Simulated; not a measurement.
Question: SnS in space group Pnma (No. 62; Sn on 4c, S on 4c) is relaxed with the unnamed program at the PBE+D3(BJ) level (PAW). What lattice parameters of the conventional cell result?

Answer: a = 11.159 Å, b = 4.000 Å, c = 4.262 Å.

Question: Give the free coordinates with the occupied sites.

Answer: In one choice of origin and axes:

| atom | site | symmetry | x | y | z |
|---|---|---|---|---|---|
| Sn | 4c | .m. | 0.1185 | 0.2500 | 0.1120 |
| S | 4c | .m. | 0.3529 | 0.2500 | 0.0249 |

Question: Is it a metal or does it have a gap at this level?

Answer: A gap of 0.65 eV, indirect.

Measured, for comparison: gap (eV) 1.08 [compiled measured gap; temperature not stated; as given in Manish Kothakonda, Aaron D. Kaplan, Eric B. Isaacs et al., ACS Materials Au (2022), arXiv:2208.02841] against 0.65 (0.63 with spin–orbit coupling). The calculation is for a static lattice.

The cell was relaxed with PBE+D3(BJ) under the symmetry of its start. Scalar-relativistic: spin–orbit coupling is off unless named, which matters more the heavier the elements.

Potentials: the earlier of the program's two PAW sets.
